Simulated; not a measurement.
InAs: computed property card

InAs:
Space group F-43m (No. 216); a = b = c = 6.087 Å, α = β = γ = 90.00°

```json
[
 {"atom": "In", "site": "4a", "symmetry": "-43m", "x": "0.0000", "y": "0.0000", "z": "0.0000"},
 {"atom": "As", "site": "4c", "symmetry": "-43m", "x": "0.2500", "y": "0.2500", "z": "0.2500"}
]
```
(The calculation used a cell of 2 atoms; values per cell refer to that cell.)

Space group F-43m (No. 216), zinc blende; conventional cell a = 6.0873 Å, b = 6.0873 Å, c = 6.0873 Å, α = 90.00°, β = 90.00°, γ = 90.00°.

Method: PBEsol in a plane-wave PAW code. Geometry: relaxed at this level of theory. Other levels are named where they apply.

Cell and energy:

```json
{
  "volume_per_atom": "28.20 Å³",
  "density": "5.59 g/cm³",
  "Formation energy from the elements (no fitted shifts)": "-0.20 eV/atom"
}
```

Electronic structure:

```json
{
  "electronic_character": "no gap, with almost no states at the Fermi level (zero-gap or semimetallic)",
  "Density of states at the Fermi level": "0.00 states/eV per atom (mean over ±0.08 eV)",
  "HSE06 gap on the PBEsol cell": "0.42 eV (a hybrid on a coarse mesh can open a false gap in a semimetal)",
  "Gap with spin–orbit coupling": "none (metallic)"
}
```

Mechanics:

```json
{
  "Bulk modulus (Birch–Murnaghan fit)": "55.6 GPa",
  "Pressure derivative B′": "4.7",
  "Elastic constants (relaxed ions, GPa)": "C11 = 78.6, C12 = 44.1, C44 = 35.6",
  "mechanical_stability": "stable (all eigenvalues of C positive)",
  "hill_bulk_and_shear_moduli": "55.6 and 26.6 GPa",
  "Young's modulus": "68.9 GPa",
  "Poisson's ratio": "0.29",
  "debye_temperature_from_the_elastic_constants": "238 K"
}
```

Phonons:

```json
{
  "highest_zone_centre_frequency": "209 cm⁻¹",
  "zone_centre_stability": "no imaginary mode at Γ"
}
```

Measured values beside these (the calculation is for a static lattice, so differences also hold thermal and zero-point effects unless the basis says static lattice):

```tsv
quantity	measured	PBEsol	basis and source
gap (eV)	0.44	0.00 (0.00 with spin–orbit coupling)	E0, Γ; static lattice; as given in arXiv:2302.06325
a (Å)	6.047	6.087	static lattice; 0 K; static lattice: zero-point anharmonic expansion removed; as given in Daniel Mejia-Rodriguez, S. B. Trickey, Physical review. B. (2018), arXiv:1807.09216
B₀ (GPa)	58.6	55.6	static lattice; 0 K; 0 K value with the zero-point phonon effect removed; as given in Daniel Mejia-Rodriguez, S. B. Trickey, Physical review. B. (2018), arXiv:1807.09216
G_Hill (GPa)	29.5	26.6	temperature not stated; as given in Cormac Toher, Corey Oses, Jose J. Plata et al., Physical Review Materials (2017), arXiv:1611.05714
C11 (GPa)	83.3	78.6	temperature not stated; as given in arXiv:1811.08464
C12 (GPa)	45.0	44.1	temperature not stated; as given in M. Råsander, M. A. Moram, The Journal of Chemical Physics (2015), arXiv:1505.02379
C44 (GPa)	39.6	35.6	temperature not stated; as given in arXiv:1811.08464
ω_TO (cm⁻¹)	217	209	room temperature; as given in arXiv:1704.04770
ΔH_f (eV/atom)	-0.31	-0.20	room temperature; 298 K; as given in Yubo Zhang, Daniil A. Kitchaev, Julia Yang et al., npj Computational Materials (2018), doi:10.1038/s41524-018-0065-z
```

Symmetry was held in the PBEsol relaxation. As this level gives no gap, shear constants depend on the k-mesh and smearing (Fermi–Dirac, 0.1 eV here). As this level gives no gap, phonon frequencies hold no LO–TO term and depend on the k-mesh and smearing (Fermi–Dirac, 0.1 eV here). The references are the lowest solids computed at this level, not always the standard phases. Spin–orbit coupling is left out wherever it is not named.

Potentials: the earlier of the program's two PAW sets. The files were generated under PBE; for other functionals the program regenerates the frozen cores, and for LDA and PBEsol the local potential too.
